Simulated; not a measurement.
# AlMgH (singlet): correlated methods under varied settings at scale of all distances = 1.479

What do other methods and options give for AlMgH (singlet) at this geometry, and how long do they take?

Computed with an electronic-structure code, Gaussian basis. Level: the settings change from run to run.

12 further runs of the same task are left out: 2 for a known fault of the program, 7 that didn't finish, 3 set aside as unsound or not needed. Runs told in other sessions of the task aren't counted.

### 1 The system

The geometry derives from a PBE0/def2-TZVP stationary point (not a proven minimum). All distances are scaled together.

3 atoms, charge 0, spin multiplicity 1.

Atoms are counted from 1 here; the program's logs count them from 0.

No contacts short enough for the rule that draws bonds.

### 2 NEVPT2(20,10)/def2-mTZVP

The input, in.yaml:

```yaml
crystal:
  periodic: [false, false, false]
  atoms:
    - {symbol: Al, position_ang: [0.000000, -0.083257, 2.007746]}
    - {symbol: Mg, position_ang: [0.000000, 0.000738, -2.269861]}
    - {symbol: H, position_ang: [0.000000, 2.210916, 0.989043]}
basis:
  gaussian: {orbitals: def2-mTZVP}
correlation: {method: sc_nevpt2, electrons: all, active_space: {window: {electrons: 20, orbitals: 10}}}
```

Launch:

```sh
dft run in.yaml --threads 1 --pin off --events-out ev --progress --plain --max-ram 2393MiB
```

Output:

```text
Functional definition: HF
  name "HF"
  cite "Fock, Z. Phys. 61, 126 (1930) doi:10.1007/BF01340294"
  parent pbe
  exchange = exact_x
  correlation = 0
375 factors; integrals over basis functions are off by at most 2.7e-4 eV
mean field evaluation 1: about -12026.7222 eV, gradient 9.0e0 eV
mean field evaluation 2: about -12026.7239 eV, gradient 9.0e0 eV
mean field evaluation 4: about -12027.5095 eV, gradient 6.6e-1 eV
mean field evaluation 8: about -12027.5130 eV, gradient 8.9e-4 eV
mean field -12027.51299346 eV, -442.0029499685 hartree, gradient 7.7e-7 eV, S^2 0.000000; 0 other end points of the search recorded, 0 dependent functions left out; unrestricted orbitals would lower it
reference -12027.51299346 eV, -442.0029499685 hartree; 13, 13 occupied and 26, 26 virtual orbitals, 375 factors
state -12027.51299346 eV, -442.0029499685 hartree
state -12027.51299346 eV, -442.0029499685 hartree; corrected -12032.00104666 eV, -442.1678828815 hartree
WARN: 10 active orbitals are nearly empty or full. The corrections depend on them more than the energy does, and are more stable in an active space without them
Total energy: -12032.00104666 eV, -442.1678828815 hartree
```

Wall time 0.39 s (1 thread of Arm Neoverse V1, shared host).

From the report: 1 determinant; active occupations 2.00, 2.00, 2.00, 2.00, 2.00, 2.00, 2.00, 2.00, 2.00, 2.00. The report marks this result as in doubt.

### 3 CASSCF(10,6)/cc-pVDZ

Edit in.yaml of step 2 so:

```diff
@@ -7,3 +7,3 @@
 basis:
-  gaussian: {orbitals: def2-mTZVP}
-correlation: {method: sc_nevpt2, electrons: all, active_space: {window: {electrons: 20, orbitals: 10}}}
+  gaussian: {orbitals: cc-pVDZ}
+correlation: {active_space: {window: {electrons: 10, orbitals: 6}, states: [{multiplicity: 1, weights: [1, 1, 1]}], root: 1}}
```

The command is unchanged.

Output:

```text
Functional definition: HF
  name "HF"
  cite "Fock, Z. Phys. 61, 126 (1930) doi:10.1007/BF01340294"
  parent pbe
  exchange = exact_x
  correlation = 0
747 factors; integrals over basis functions are off by at most 2.6e-7 eV
mean field evaluation 1: about -12026.7761 eV, gradient 9.3e0 eV
mean field evaluation 2: about -12026.7777 eV, gradient 9.3e0 eV
mean field evaluation 4: about -12027.6270 eV, gradient 6.2e-1 eV
mean field evaluation 8: about -12027.6316 eV, gradient 3.5e-4 eV
mean field evaluation 16: about -12020.1660 eV, gradient 8.0e-2 eV
mean field evaluation 32: about -12025.0928 eV, gradient 6.5e0 eV
mean field evaluation 64: about -12020.2032 eV, gradient 2.3e-2 eV
mean field -12027.63158503 eV, -442.0073081283 hartree, gradient 2.7e-6 eV, S^2 0.000000; 6 other end points of the search recorded, 0 dependent functions left out
reference -12027.63158503 eV, -442.0073081283 hartree; 13, 13 occupied and 28, 28 virtual orbitals, 747 factors
state -12027.56798588 eV, -442.0049709025 hartree
state -12025.44404885 eV, -441.9269176566 hartree
state -12024.29311131 eV, -441.8846214820 hartree
Total energy: -12025.44404885 eV, -441.9269176566 hartree
```

It took 3.7 s on 1 thread of Arm Neoverse V1, shared host.

From the report: 36 determinants; active occupations (of the averaged states) 2.00, 2.00, 1.99, 1.66, 1.66, 0.68.

### 4 CCSD(T) on RHF/cc-pVDZ

Edit in.yaml of step 3 so:

```diff
@@ -8,2 +8,3 @@
   gaussian: {orbitals: cc-pVDZ}
-correlation: {active_space: {window: {electrons: 10, orbitals: 6}, states: [{multiplicity: 1, weights: [1, 1, 1]}], root: 1}}
+magnetization: {spin_polarized: false}
+correlation: {method: ccsd_t, electrons: outside_noble_gas, diis_vectors: 2}
```

Same command.

Output:

```text
Functional definition: HF
  name "HF"
  cite "Fock, Z. Phys. 61, 126 (1930) doi:10.1007/BF01340294"
  parent pbe
  exchange = exact_x
  correlation = 0
388 factors; integrals over basis functions are off by at most 9.7e-4 eV
mean field evaluation 1: about -12026.7761 eV, gradient 9.3e0 eV
mean field evaluation 2: about -12026.7776 eV, gradient 9.3e0 eV
mean field evaluation 4: about -12027.6270 eV, gradient 6.2e-1 eV
mean field evaluation 8: about -12027.6316 eV, gradient 3.3e-4 eV
mean field evaluation 16: about -12005.5548 eV, gradient 2.5e1 eV
mean field evaluation 32: about -12020.2044 eV, gradient 6.3e-5 eV
mean field evaluation 64: about -12011.2211 eV, gradient 9.0e0 eV
mean field evaluation 96: about -12021.0074 eV, gradient 2.3e-2 eV
mean field -12027.63156630 eV, -442.0073074402 hartree, gradient 2.5e-6 eV, S^2 0.000000; 6 other end points of the search recorded, 0 dependent functions left out; unrestricted orbitals would lower it
mean field evaluation 128: about -12027.6603 eV, gradient 1.6e-1 eV
determinant -12027.63156630 eV, -442.0073074402 hartree, with singles and doubles -12030.69259497 eV, -442.1197981688 hartree
determinant -12020.20444621 eV, -441.7343658109 hartree, with singles and doubles -12024.15166794 eV, -441.8794235339 hartree
10 core orbitals not correlated: weight in the atoms' cores, before any rotation towards them, 1.000 or more for the frozen orbitals, at most 0.000 for the correlated occupied ones
reference -12027.63156630 eV, -442.0073074402 hartree; 3, 3 occupied and 28, 28 virtual orbitals, 388 factors
second order -2.07022703 eV of doubles, -0.00000000 eV of singles
cycle   1  -3.06068016 eV  change    3.5e-4 eV  update   1.0e-3
cycle   2  -3.06047105 eV  change    2.1e-4 eV  update   6.1e-4
cycle   3  -3.06028607 eV  change    1.8e-4 eV  update   3.7e-4
cycle   4  -3.06033587 eV  change   -5.0e-5 eV  update   1.0e-4
cycle   5  -3.06047744 eV  change   -1.4e-4 eV  update   6.4e-5
cycle   6  -3.06054574 eV  change   -6.8e-5 eV  update   3.4e-5
cycle   7  -3.06057204 eV  change   -2.6e-5 eV  update   2.2e-5
cycle   8  -3.06058660 eV  change   -1.5e-5 eV  update   1.6e-5
cycle   9  -3.06058330 eV  change    3.3e-6 eV  update   1.0e-5
cycle  10  -3.06057208 eV  change    1.1e-5 eV  update   5.5e-6
cycle  11  -3.06056439 eV  change    7.7e-6 eV  update   3.1e-6
cycle  12  -3.06056065 eV  change    3.7e-6 eV  update   1.9e-6
perturbative correction -0.06664054 eV, -0.0024489945 hartree
Total energy: -12030.75876749 eV, -442.1222299640 hartree
```

Run time: 0.9 s. Hardware: 1 thread of Arm Neoverse V1, shared host.

From the report: correlation -3.1272 eV; T1 0.029; largest double amplitude 0.16.

### 5 MP2 on UHF/cc-pVDZ

Edit in.yaml of step 4 so:

```diff
@@ -8,3 +8,4 @@
   gaussian: {orbitals: cc-pVDZ}
-magnetization: {spin_polarized: false}
-correlation: {method: ccsd_t, electrons: outside_noble_gas, diis_vectors: 2}
+magnetization: {spin_polarized: true, initial_magnetization: 0}
+correlation: {method: mp2, electrons: outside_noble_gas}
+output: {forces: true}
```

Same command.

Output:

```text
Functional definition: HF
  name "HF"
  cite "Fock, Z. Phys. 61, 126 (1930) doi:10.1007/BF01340294"
  parent pbe
  exchange = exact_x
  correlation = 0
388 factors; integrals over basis functions are off by at most 9.7e-4 eV
mean field evaluation 1: about -12026.7700 eV, gradient 6.6e0 eV
mean field evaluation 2: about -12026.7781 eV, gradient 6.6e0 eV
mean field evaluation 4: about -12027.6262 eV, gradient 4.4e-1 eV
mean field evaluation 8: about -12027.6316 eV, gradient 2.1e-3 eV
mean field evaluation 16: about -12027.6538 eV, gradient 6.3e-1 eV
mean field evaluation 32: about -12027.6656 eV, gradient 4.0e-2 eV
mean field evaluation 64: about -12027.6356 eV, gradient 4.5e-1 eV
mean field -12027.66641111 eV, -442.0085879633 hartree, gradient 3.1e-6 eV, S^2 0.252451; 7 other end points of the search recorded, 0 dependent functions left out
10 core orbitals not correlated: weight in the atoms' cores, before any rotation towards them, 1.000 or more for the frozen orbitals, at most 0.000 for the correlated occupied ones
reference -12027.66641111 eV, -442.0085879633 hartree; 3, 3 occupied and 28, 28 virtual orbitals, 388 factors
second order -1.89056089 eV of doubles, -0.00000000 eV of singles
the calculation of the forces begins
Total energy: -12029.55697201 eV, -442.0780647946 hartree
Atom 0 at     0.000000    -0.083257     2.007746 Å, force     0.000000     2.519932    -1.217637 eV/Å
Atom 1 at     0.000000     0.000738    -2.269861 Å, force    -0.000000     0.021217     0.133723 eV/Å
Atom 2 at     0.000000     2.210916     0.989043 Å, force    -0.000000    -2.541149     1.083914 eV/Å
Dipole moment:    -0.000000    -0.691852     0.311106 e Å
```

Wall time 1.1 s (1 thread of Arm Neoverse V1, shared host).

From the report: ⟨S²⟩ of the determinant 0.252 (pure singlet: 0.00).

### 6 CCSDT(Q)/cc-pVDZ

The input, in.yaml:

```yaml
crystal:
  periodic: [false, false, false]
  atoms:
    - {symbol: Al, position_ang: [0.000000, -0.083257, 2.007746]}
    - {symbol: Mg, position_ang: [0.000000, 0.000738, -2.269861]}
    - {symbol: H, position_ang: [0.000000, 2.210916, 0.989043]}
basis:
  gaussian: {orbitals: cc-pVDZ, fitting: {mean_field: def2-universal-jkfit}}
magnetization: {spin_polarized: false}
hamiltonian: {xc: {name: r2SCAN}}
correlation: {method: ccsdt_q, electrons: outside_noble_gas}
```

Same command.

Output:

```text
Functional definition: r2SCAN
  name "r2SCAN"
  cite "Furness, Kaplan, Ning, Perdew & Sun, J. Phys. Chem. Lett. 11, 8208 (2020) doi:10.1021/acs.jpclett.0c02405"
  cite "Furness, Kaplan, Ning, Perdew & Sun, J. Phys. Chem. Lett. 11, 9248 (2020) doi:10.1021/acs.jpclett.0c03077"
  parent r2scan
  parameter k0 = 0.174
  parameter k1 = 0.065
  parameter a1 = 4.9479
  exchange = r2scan_x(k0 = k0, k1 = k1, a1 = a1)
  correlation = r2scan_c
258 factors; integrals over basis functions are off by at most 5.6e-1 eV
mean field evaluation 1: about -12051.1386 eV, gradient 1.4e1 eV
mean field evaluation 2: about -12051.1384 eV, gradient 1.4e1 eV
mean field evaluation 4: about -12052.5779 eV, gradient 2.7e0 eV
mean field evaluation 8: about -12052.6434 eV, gradient 1.1e-1 eV
mean field evaluation 16: about -12052.6436 eV, gradient 1.7e-6 eV
mean field evaluation 32: about -12052.6416 eV, gradient 3.5e-1 eV
mean field -12052.64355703 eV, -442.9264811457 hartree, gradient 1.7e-6 eV, S^2 0.000000; 1 other end points of the search recorded, 0 dependent functions left out
10 core orbitals not correlated: weight in the atoms' cores, before any rotation towards them, 1.000 or more for the frozen orbitals, at most 0.000 for the correlated occupied ones
reference -12027.37397893 eV, -441.9978412786 hartree; 3, 3 occupied and 28, 28 virtual orbitals, 258 factors
second order -2.22392312 eV of doubles, -0.14837955 eV of singles
cycle   1  -2.87724418 eV  change   -5.1e-1 eV  update   1.0e-1
cycle   2  -3.22262794 eV  change   -3.5e-1 eV  update   5.5e-2
cycle   3  -3.33857793 eV  change   -1.2e-1 eV  update   2.7e-2
cycle   4  -3.34923978 eV  change   -1.1e-2 eV  update   1.0e-2
cycle   5  -3.35435226 eV  change   -5.1e-3 eV  update   4.6e-3
cycle   6  -3.35543222 eV  change   -1.1e-3 eV  update   2.1e-3
cycle   7  -3.35474161 eV  change    6.9e-4 eV  update   6.8e-4
cycle   8  -3.35504153 eV  change   -3.0e-4 eV  update   3.2e-4
cycle   9  -3.35537268 eV  change   -3.3e-4 eV  update   1.6e-4
cycle  10  -3.35528006 eV  change    9.3e-5 eV  update   7.8e-5
cycle  11  -3.35525165 eV  change    2.8e-5 eV  update   4.1e-5
cycle  12  -3.35524493 eV  change    6.7e-6 eV  update   1.9e-5
cycle  13  -3.35524732 eV  change   -2.4e-6 eV  update   1.1e-5
cycle  14  -3.35525958 eV  change   -1.2e-5 eV  update   5.0e-6
cycle  15  -3.35525847 eV  change    1.1e-6 eV  update   2.2e-6
cycle  16  -3.35525702 eV  change    1.4e-6 eV  update   1.1e-6
cycle  17  -3.35525634 eV  change    6.8e-7 eV  update   4.9e-7
perturbative correction -0.00380497 eV, -0.0001398302 hartree
Total energy: -12030.73304024 eV, -442.1212845052 hartree
```

Run time: 4.5 s. Hardware: 1 thread of Arm Neoverse V1, shared host.

From the report: correlation -3.3591 eV; T1 0.033; largest double amplitude 0.16. The orbitals are Kohn-Sham ones, so correlation energy and T1 don't compare with those on Hartree-Fock orbitals.

### 7 CCSDT/cc-pVDZ

The input, in.yaml:

```yaml
crystal:
  periodic: [false, false, false]
  atoms:
    - {symbol: Al, position_ang: [0.000000, -0.083257, 2.007746]}
    - {symbol: Mg, position_ang: [0.000000, 0.000738, -2.269861]}
    - {symbol: H, position_ang: [0.000000, 2.210916, 0.989043]}
basis:
  gaussian: {orbitals: cc-pVDZ}
magnetization: {spin_polarized: false}
hamiltonian: {xc: {name: PBE0}}
correlation: {method: ccsdt, electrons: outside_noble_gas}
accuracy: high
```

Same command.

Output:

```text
Functional definition: PBE0
  name "PBE0"
  cite "Adamo & Barone, J. Chem. Phys. 110, 6158 (1999) doi:10.1063/1.478522"
  cite "Perdew, Burke & Ernzerhof, Phys. Rev. Lett. 77, 3865 (1996) doi:10.1103/PhysRevLett.77.3865"
  parent pbe
  parameter a = 0.25
  parameter kappa = 0.804
  parameter beta = 0.06672455060314922
  exchange = (1 - a)*pbe_x(kappa = kappa, mu = beta*pi^2/3) + a*exact_x
  correlation = pbe_c(beta = beta)
823 factors; integrals over basis functions are off by at most 3.0e-9 eV
mean field evaluation 1: about -12047.0408 eV, gradient 1.3e1 eV
mean field evaluation 2: about -12047.0410 eV, gradient 1.3e1 eV
mean field evaluation 4: about -12048.4101 eV, gradient 9.8e-1 eV
mean field evaluation 8: about -12048.4191 eV, gradient 9.5e-3 eV
mean field evaluation 16: about -12048.4191 eV, gradient 3.3e-6 eV
mean field -12048.41910189 eV, -442.7712352825 hartree, gradient 7.9e-8 eV, S^2 0.000000; 0 other end points of the search recorded, 0 dependent functions left out
10 core orbitals not correlated: weight in the atoms' cores, before any rotation towards them, 1.000 or more for the frozen orbitals, at most 0.000 for the correlated occupied ones
reference -12027.44305142 eV, -442.0003796458 hartree; 3, 3 occupied and 28, 28 virtual orbitals, 823 factors
second order -2.19749996 eV of doubles, -0.10311962 eV of singles
cycle   1  -2.81273495 eV  change   -5.2e-1 eV  update   1.0e-1
cycle   2  -3.18028885 eV  change   -3.7e-1 eV  update   5.3e-2
cycle   3  -3.26883299 eV  change   -8.9e-2 eV  update   2.5e-2
cycle   4  -3.28089348 eV  change   -1.2e-2 eV  update   9.9e-3
cycle   5  -3.28568472 eV  change   -4.8e-3 eV  update   4.5e-3
cycle   6  -3.28666020 eV  change   -9.8e-4 eV  update   2.0e-3
cycle   7  -3.28620533 eV  change    4.5e-4 eV  update   6.6e-4
cycle   8  -3.28656000 eV  change   -3.5e-4 eV  update   3.2e-4
cycle   9  -3.28686469 eV  change   -3.0e-4 eV  update   1.6e-4
cycle  10  -3.28675920 eV  change    1.1e-4 eV  update   8.1e-5
cycle  11  -3.28672996 eV  change    2.9e-5 eV  update   4.9e-5
cycle  12  -3.28672104 eV  change    8.9e-6 eV  update   2.9e-5
cycle  13  -3.28673053 eV  change   -9.5e-6 eV  update   1.9e-5
cycle  14  -3.28675137 eV  change   -2.1e-5 eV  update   1.0e-5
cycle  15  -3.28674592 eV  change    5.4e-6 eV  update   5.3e-6
cycle  16  -3.28674272 eV  change    3.2e-6 eV  update   3.1e-6
cycle  17  -3.28674073 eV  change    2.0e-6 eV  update   1.7e-6
cycle  18  -3.28674081 eV  change   -8.1e-8 eV  update   9.7e-7
cycle  19  -3.28674162 eV  change   -8.1e-7 eV  update   5.1e-7
cycle  20  -3.28674209 eV  change   -4.7e-7 eV  update   2.3e-7
cycle  21  -3.28674212 eV  change   -2.9e-8 eV  update   1.1e-7
cycle  22  -3.28674205 eV  change    6.6e-8 eV  update   6.5e-8
cycle  23  -3.28674200 eV  change    4.6e-8 eV  update   4.1e-8
cycle  24  -3.28674202 eV  change   -1.2e-8 eV  update   4.3e-8
cycle  25  -3.28674200 eV  change    2.0e-8 eV  update   2.2e-8
cycle  26  -3.28674200 eV  change   9.9e-10 eV  update   1.2e-8
cycle  27  -3.28674200 eV  change   -3.4e-9 eV  update   6.0e-9
cycle  28  -3.28674200 eV  change   -5.8e-9 eV  update   3.7e-9
cycle  29  -3.28674201 eV  change  -9.6e-10 eV  update   2.1e-9
cycle  30  -3.28674201 eV  change   6.0e-12 eV  update   1.1e-9
cycle  31  -3.28674200 eV  change   7.2e-10 eV  update  6.2e-10
cycle  32  -3.28674200 eV  change   1.9e-10 eV  update  3.1e-10
Total energy: -12030.72979342 eV, -442.1211651867 hartree
```

Wall time 4.8 s (1 thread of Arm Neoverse V1, shared host).

From the report: correlation -3.2867 eV; T1 0.024; largest double amplitude 0.17. The orbitals are Kohn-Sham ones, so correlation energy and T1 don't compare with those on Hartree-Fock orbitals.

### 8 BCCD on UHF/cc-pVDZ

Edit in.yaml of step 7 so:

```diff
@@ -8,5 +8,4 @@
   gaussian: {orbitals: cc-pVDZ}
-magnetization: {spin_polarized: false}
-hamiltonian: {xc: {name: PBE0}}
-correlation: {method: ccsdt, electrons: outside_noble_gas}
-accuracy: high
+magnetization: {spin_polarized: true, initial_magnetization: 0}
+correlation: {method: bccd, electrons: all}
+scf: {lower_state_search: light}
```

Launched as before.

Output:

```text
Functional definition: HF
  name "HF"
  cite "Fock, Z. Phys. 61, 126 (1930) doi:10.1007/BF01340294"
  parent pbe
  exchange = exact_x
  correlation = 0
388 factors; integrals over basis functions are off by at most 9.7e-4 eV
mean field evaluation 1: about -12026.7700 eV, gradient 6.6e0 eV
mean field evaluation 2: about -12026.7781 eV, gradient 6.6e0 eV
mean field evaluation 4: about -12027.6262 eV, gradient 4.4e-1 eV
mean field evaluation 8: about -12027.6316 eV, gradient 2.1e-3 eV
mean field evaluation 16: about -12027.6538 eV, gradient 6.3e-1 eV
mean field evaluation 32: about -12027.6316 eV, gradient 3.3e-3 eV
mean field evaluation 64: about -12027.6335 eV, gradient 3.3e-1 eV
mean field evaluation 96: about -12026.0105 eV, gradient 3.2e0 eV
mean field evaluation 128: about -12026.8130 eV, gradient 5.4e-1 eV
mean field evaluation 160: about -12023.8359 eV, gradient 5.6e0 eV
mean field evaluation 192: about -12025.1534 eV, gradient 1.0e0 eV
mean field evaluation 224: about -12024.9955 eV, gradient 6.4e-1 eV
mean field evaluation 256: about -12023.6688 eV, gradient 6.9e0 eV
mean field -12027.66641111 eV, -442.0085879633 hartree, gradient 3.1e-6 eV, S^2 0.252451; 10 other end points of the search recorded, 0 dependent functions left out
determinant -12027.66641111 eV, -442.0085879633 hartree, with singles and doubles -12030.89137721 eV, -442.1271032812 hartree
determinant -12026.86115568 eV, -441.9789953720 hartree, with singles and doubles -12029.32953674 eV, -442.0697067027 hartree
determinant -12026.83071483 eV, -441.9778766915 hartree, with singles and doubles -12029.29979288 eV, -442.0686136361 hartree
reference -12027.66641111 eV, -442.0085879633 hartree; 13, 13 occupied and 28, 28 virtual orbitals, 388 factors
second order -2.11385795 eV of doubles, -0.00000000 eV of singles
cycle   1  -3.26872786 eV  change   -4.4e-2 eV  update   3.3e-2
cycle   2  -3.24549701 eV  change    2.3e-2 eV  update   1.8e-2
cycle   3  -3.22513570 eV  change    2.0e-2 eV  update   1.2e-2
cycle   4  -3.22481001 eV  change    3.3e-4 eV  update   6.9e-3
cycle   5  -3.22818996 eV  change   -3.4e-3 eV  update   3.4e-3
cycle   6  -3.22963529 eV  change   -1.4e-3 eV  update   1.7e-3
cycle   7  -3.23018487 eV  change   -5.5e-4 eV  update   8.5e-4
cycle   8  -3.23021834 eV  change   -3.3e-5 eV  update   3.6e-4
cycle   9  -3.23026626 eV  change   -4.8e-5 eV  update   1.2e-4
cycle  10  -3.23030499 eV  change   -3.9e-5 eV  update   4.3e-5
cycle  11  -3.23031127 eV  change   -6.3e-6 eV  update   1.8e-5
Total energy: -12030.89672238 eV, -442.1272997128 hartree
```

Wall time 6.5 s (1 thread of Arm Neoverse V1, shared host).

From the report: ⟨S²⟩ of the determinant 0.252 (pure singlet: 0.00); correlation -3.2303 eV; largest double amplitude 0.16.

(Continued in part 2 of 2.)
